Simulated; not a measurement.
**Question.** KF (rock salt, Fm-3m) is relaxed with DFT-PBE with PAW potentials. What lattice parameters of the conventional cell result?

**Answer.** a = 5.421 Å.

**Question.** Is it a metal or does it have a gap at this level?

**Answer.** A gap of 5.96 eV, direct.

Measured, for comparison: gap (eV) 10.90 [temperature not stated; as given in David Koller, Peter Blaha, Fabien Tran, Journal of Physics Condensed Matter (2013), arXiv:1304.4470] against 5.96; a (Å) 5.311 [0 K or low temperature; as given in Klaus Doll, Hermann Stoll, Physical review. B, Condensed matter (1997), arXiv:cond-mat/9707218] against 5.421. The calculation is for a static lattice.

The cell was relaxed with PBE under the symmetry of its start.

Potentials: the later of the program's two PAW sets.
